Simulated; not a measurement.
Fe2O3 (corundum): measured values beside static-lattice DFT from the program (plane waves, PAW), each functional on its own relaxed cell. The computed state is ferromagnetic and low-spin (about 0.9 μB per Fe), whereas real hematite is antiferromagnetic and high-spin.

Basis and source of the measured values:
- a, c: room temperature; as given in Haibo Guo, Amanda S. Barnard, Physical Review B (2011), arXiv:1101.3105
- V: room temperature; 300 K; as given in Stixrude, Lithgow-Bertelloni (2024), HeFESTo parameters 010123, as shipped in burnman 2.1.0
- B₀: room temperature; 300 K; sources disagree; as given in Stixrude, Lithgow-Bertelloni (2024), HeFESTo parameters 010123, as shipped in burnman 2.1.0
- gap: photoemission and inverse photoemission; temperature not stated; as given in Gareth S. Parkinson, Surface Science Reports (2016), arXiv:1602.06774

```tsv
quantity	measured	PBEsol
a (Å)	[?]	4.698
c (Å)	[?]	13.184
V (Å³/atom)	[?]	8.40
B₀ (GPa)	[?]	289
gap (eV)	[?]	0.00
```

Complete the blanks.


- a (Å), measured: 5.034
- c (Å), measured: 13.752
- V (Å³/atom), measured: 10.06
- B₀ (GPa), measured: 204
- gap (eV), measured: 2.60

The computed column describes the low-spin ferromagnetic state, so its differences from measurement are not PBEsol's error for hematite's antiferromagnetic high-spin ground state.

Where the basis is not the static lattice, differences also hold thermal and zero-point effects, which the calculations leave out.

Spin orders computed, not proven ground states: Fe2O3, corundum ferromagnetic. Relaxed far from the usual cell of the phase: Fe2O3, corundum. The cell was relaxed under the symmetry of its start. No Hubbard U is applied.

Potentials: the later of the program's two PAW sets.

The program is a plane-wave DFT code.
